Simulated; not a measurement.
LiCl (rock salt, Fm-3m), plane-wave PAW PBE, all energies at zero smearing, with the estimated change up to a 700 eV cutoff added, with one set of potentials and settings (totals compare only within such a set). Cell of 2 atoms (1 Li, 1 Cl): -1287.834 eV.

| element | reference phase | E (eV/atom) |
|---|---|---|
| Li | Fm-3m, 1 atoms in the cell | -204.6902 |
| Cl | Cmce, 4 atoms in the cell | -1079.4982 |

Formation energy per atom, worked out: (-1287.834 − 1×(-204.6902) − 1×(-1079.4982))/2 = -1.823 eV/atom (-176 kJ per mol of atoms), at 0 K, without zero-point energy or fitted corrections.

Measured, for comparison: ΔH_f (eV/atom) -2.12 [room temperature; 298 K; as given in Yubo Zhang, Daniil A. Kitchaev, Julia Yang et al., npj Computational Materials (2018), doi:10.1038/s41524-018-0065-z] against -1.82. The calculation is for a static lattice.

The cell was relaxed with PBE under the symmetry of its start; phonons on a q-mesh show no instability. The references are the lowest solids computed at this level, not always the standard phases (solids in place of the gases).

Potentials: the later of the program's two PAW sets.
